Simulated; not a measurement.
### Question
CsBr (CsCl type, Pm-3m) is relaxed with LDA in a plane-wave PAW code. What lattice parameters of the conventional cell result?

### Answer
a = 4.140 Å.

### Question
Is it a metal or does it have a gap at this level?

### Answer
A gap of 4.53 eV, direct.

Measured, for comparison: gap (eV) 7.30 [temperature not stated; as given in arXiv:cond-mat/9809176] against 4.53 (no spin–orbit coupling). The calculation is for a static lattice.

The cell was relaxed with LDA under the symmetry of its start. Spin–orbit coupling is left out wherever it is not named.

Potentials: the later of the program's two PAW sets.
